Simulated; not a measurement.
# Computed properties of CuCl

CuCl:
```
CELL_PARAMETERS angstrom
      0.00000     2.64498     2.64498
      2.64498     0.00000     2.64498
      2.64498     2.64498     0.00000
ATOMIC_POSITIONS crystal
  Cu 0.00000 0.00000 0.00000
  Cl 0.75000 0.75000 0.75000
```

Space group F-43m (No. 216), zinc blende; conventional cell a = 5.290 Å, b = 5.290 Å, c = 5.290 Å, α = 90.00°, β = 90.00°, γ = 90.00°.

Method: DFT-PBEsol with PAW potentials. Structure relaxed to zero pressure with the same functional. Other levels are named where they apply.

**Cell and energy**

```json
{
 "volume_per_atom": "18.50 Å³",
 "density": "4.44 g/cm³",
 "Formation energy from the elements (no fitted shifts)": "-0.37 eV/atom"
}
```

**Electronic structure**

```json
{
  "band_gap": "0.55 eV (direct)",
  "valence_band_maximum": "at Γ",
  "conduction_band_minimum": "at Γ",
  "electron_effective_mass": "0.20 mₑ (isotropic)",
  "Hole effective mass, band 1 of 3 at the edge": "1.3 along [100], 5.8 along [110], 2.7 along [111] (mₑ)",
  "Hole effective mass, band 2 of 3 at the edge": "1.3 along [100], 1.3 along [110], 2.7 along [111] (mₑ)",
  "Hole effective mass, band 3 of 3 at the edge": "0.34 along [100], 0.28 along [110], 0.27 along [111] (mₑ)",
  "HSE06 gap on the PBEsol cell": "2.46 eV"
}
```

**Mechanics**

```json
{
 "Bulk modulus (Birch–Murnaghan fit)": "62.7 GPa",
 "Pressure derivative B′": "5.1",
 "Elastic constants (relaxed ions, GPa)": "C11 = 71.2, C12 = 58.5, C44 = 15.9",
 "mechanical_stability": "stable (all eigenvalues of C positive)",
 "hill_bulk_and_shear_moduli": "62.8 and 11.0 GPa",
 "Young's modulus": "31.1 GPa",
 "Poisson's ratio": "0.42",
 "debye_temperature_from_the_elastic_constants": "201 K",
 "Piezoelectric stress constants (proper, relaxed ions, C/m²)": "e14 = e25 = e36 = -0.44"
}
```

**Dielectric response**

```json
{
  "Electronic dielectric constant ε∞ (DFPT)": "5.59",
  "Born charges (a third of the trace)": "Cu +1.05, Cl -1.05 e",
  "Largest static χ(2) component": "250 pm/V"
}
```

Measured values beside these (the calculation is for a static lattice, so differences also hold thermal and zero-point effects unless the basis says static lattice):

```tsv
quantity	measured	PBEsol	basis and source
gap (eV)	3.39	0.55; HSE06 2.46	0 K or low temperature; 2 K; as given in arXiv:1206.3780
a (Å)	5.409	5.290	0 K or low temperature; extrapolated to low temperature; as given in arXiv:1206.3780
B₀ (GPa)	38.1	62.7	temperature not stated; as given in Abhijith M. Gopakumar, M. K. Gupta, R. Mittal et al., Physical Chemistry Chemical Physics (2017), arXiv:1612.07068
ε∞	3.61	5.59	room temperature; as given in Albert Feldman, Deane Horowitz, Journal of the Optical Society of America (1969), doi:10.1364/josa.59.001406
ΔH_f (eV/atom)	-0.71	-0.37	room temperature; 298 K; as given in CRC Handbook of Chemistry and Physics, Standard Thermodynamic Properties of Chemical Substances
```

Symmetry was held in the PBEsol relaxation. No spin polarisation was allowed. Signs of piezoelectric constants follow the polarity of the cell as given. The references are the lowest solids computed at this level, not always the standard phases (solids in place of the gases).

Potentials: the later of the program's two PAW sets.
